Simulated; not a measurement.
In plane-wave PAW HSE06, SnTe in the rock salt structure (Fm-3m) relaxes to a = 6.364 Å. Sn has 6 nearest neighbours from 3.18 Å (octahedral); Te has 6 nearest neighbours from 3.18 Å (octahedral).

It is gapped at this level: 0.23 eV (direct). The valence maximum lies at L and the conduction minimum at L (4 equivalent valleys).

An equation-of-state fit gives a bulk modulus of 43.4 GPa. Bader charges are Sn +0.75, Te -0.75 e.

Measured, for comparison: gap (eV) 0.30 [bulk gap, ARPES or transport; 0 K or low temperature; 4 K; as given in Yoichi Ando, Journal of the Physical Society of Japan (2013), arXiv:1304.5693] against 0.23 (no spin–orbit coupling); a (Å) 6.316 [room temperature; as given in Ayanesh Maiti, Ankita Singh, Kartik K. Iyer et al., Applied Physics Letters (2022), arXiv:2109.01420] against 6.364; B₀ (GPa) 37.8 [temperature not stated; as given in Cormac Toher, Corey Oses, Jose J. Plata et al., Physical Review Materials (2017), arXiv:1611.05714] against 43.4. The calculation is for a static lattice.

The cell was started in the tenorite structure and relaxed first in PBEsol, then in HSE06, and became rock salt on the way. The volume moved by -29 % over both relaxations together: the PBEsol one shrank the cell by somewhat more than that, and the HSE06 one expanded it slightly again. Both atoms sit on inversion centres, so a ferroelectric off-centring was not tested. The hybrid was solved on a coarse mesh, the path and, where they were found, the r²SCAN edge points; its band edges are the extreme levels among these. Spin–orbit coupling is left out wherever it is not named.

Potentials: the later of the program's two PAW sets.
